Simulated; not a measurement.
HfO₂ in space group P2_1/c (No. 14; Hf on 4e, O on 4e, O on 4e) is relaxed with PBE (plane waves, PAW). What lattice parameters of the conventional cell result?

a = 5.161 Å, b = 5.212 Å, c = 5.353 Å, β = 99.7°.

Give the free coordinates with the occupied sites.

In one choice of origin and axes:

```csv
atom,site,symmetry,x,y,z
Hf,4e,1,0.2757,0.0429,0.2084
O,4e,1,0.5508,0.2572,0.0234
O,4e,1,0.0671,0.3286,0.3485
```

Is it a metal or does it have a gap at this level?

A gap of 4.04 eV, indirect.

Measured, for comparison: gap (eV) 5.70 [temperature not stated; as given in Kamal Choudhary, Qin Zhang, Andrew C.E. Reid et al., Scientific Data (2018), arXiv:1804.01032] against 4.04 (no spin–orbit coupling). The calculation is for a static lattice.

The PBE relaxation kept the symmetry of its start. The run is not spin-polarised. Spin–orbit coupling is left out wherever it is not named.

Potentials: the later of the program's two PAW sets.
